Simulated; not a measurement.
# AlCl (singlet): from a generated start to a stationary point

Where does this start of AlCl (singlet) end when it is relaxed?

Method: RKS PBE0/def2-SVP; program: unnamed code, Gaussian basis.

### Step 1. The starting structure

2 atoms, charge 0, spin multiplicity 1.

Atoms are counted from 1 here; the program's logs count them from 0.

Bond lengths: Al1–Cl2 2.014 Å.

As a file:

```csv
atom,x (Å),y (Å),z (Å)
Al1,0.0093,0.1472,0.0214
Cl2,-0.1168,-1.8415,-0.2673
```

The start is a generated structure. Sticks and bond lists go by distance. 

### Step 2. Relaxation

File in.yaml:

```yaml
crystal:
  periodic: [false, false, false]
  atoms:
    - {symbol: Al, position_ang: [0.009340, 0.147220, 0.021380]}
    - {symbol: Cl, position_ang: [-0.116820, -1.841490, -0.267330]}
basis:
  gaussian: {orbitals: def2-SVP}
hamiltonian: {xc: pbe0}
relax: {f_tol: 0.01, max_steps: 150}
```

The run is started by

```sh
$ dft run in.yaml --threads 1 --pin off --events-out ev --progress --plain --max-ram 24576MiB --backend cuda --devices 0, --max-vram 18GiB
```

The log of the run (excerpt; [...] marks lines left out):

```text
Functional definition: PBE0
  name "PBE0"
  cite "Adamo & Barone, J. Chem. Phys. 110, 6158 (1999) doi:10.1063/1.478522"
  cite "Perdew, Burke & Ernzerhof, Phys. Rev. Lett. 77, 3865 (1996) doi:10.1103/PhysRevLett.77.3865"
  parent pbe
[...]
339 factors; integrals over basis functions are off by at most 2.5e-4 eV
[...]
mean field -19107.46500074 eV, -702.1863872723 hartree, gradient 2.1e-5 eV, S^2 0.000000; 0 other end points of the search recorded, 0 dependent functions left out
[...]
reference -19107.46502012 eV, -702.1863879846 hartree; 15, 15 occupied and 21, 21 virtual orbitals, 339 factors
relax step   1: F+E_penalty+E_count = -19107.46500074 eV  Δ(F+E_penalty+E_count) = +0.000e0 eV  max|allowed force component| = 2.403e0 eV/Å  Δτ_max = 0.0000 Å  (21 SCF iters, accepted)
[...]
relax step   3: F+E_penalty+E_count = -19107.61228792 eV  Δ(F+E_penalty+E_count) = -3.876e-4 eV  max|allowed force component| = 2.667e-2 eV/Å  Δτ_max = 0.0029 Å  (20 SCF iters, accepted)
[...]
relax step   4: F+E_penalty+E_count = -19107.61231461 eV  Δ(F+E_penalty+E_count) = -2.669e-5 eV  max|allowed force component| = 3.455e-4 eV/Å  Δτ_max = 0.0010 Å  (16 SCF iters, accepted)
339 factors; integrals over basis functions are off by at most 4.2e-4 eV
[...]
mean field -19107.61231461 eV, -702.1918009572 hartree, gradient 2.0e-5 eV, S^2 0.000000; 1 other end points of the search recorded, 0 dependent functions left out
[...]
reference -19107.61233431 eV, -702.1918016810 hartree; 15, 15 occupied and 21, 21 virtual orbitals, 339 factors
Total energy: -19107.61233431 eV, -702.1918016810 hartree
Atom 0 at     0.013519     0.213100     0.030944 Å, force     0.000022     0.000346     0.000050 eV/Å
Atom 1 at    -0.120999    -1.907370    -0.276894 Å, force    -0.000022    -0.000346    -0.000050 eV/Å
Dipole moment:     0.016554     0.260948     0.037883 e Å
```

Run time: 14 s. Hardware: 1 × NVIDIA H100 80GB HBM3 with 1 thread of AMD EPYC 7R13 (Zen 3), shared host; peak host memory 1.7 GiB.

The steps of the relaxation:

```
step  energy from step 1 (eV)  largest force component (eV/Å)
   1                   0.0000                          2.4026
   2                  -0.1469                          0.1059
   3                  -0.1473                          0.0267
   4                  -0.1473                          0.0003
```

The bond:

```csv
bond,before (Å),after (Å),change (Å)
Al1–Cl2,2.014,2.147,+0.133
```

Mulliken charges at the end point, from the report:

```csv
atom,value (e)
Al1,0.33
Cl2,-0.33
```

At the end: Bond lengths: Al1–Cl2 2.147 Å.

### Step 3. Outcome

| quantity | value |
| --- | --- |
| steps | 4 |
| energy gained | 0.147 eV |
| shift from the start (rms) | 0.067 Å |
| total energy | -19107.6123 eV |
| dipole moment | 1.27 D |

The bonds of the start are those of the end. Al1–Cl2 went from 2.014 to 2.147 Å. No vibrations were run, so this is a stationary point, not a proven minimum, and this spin need not be the ground state's.
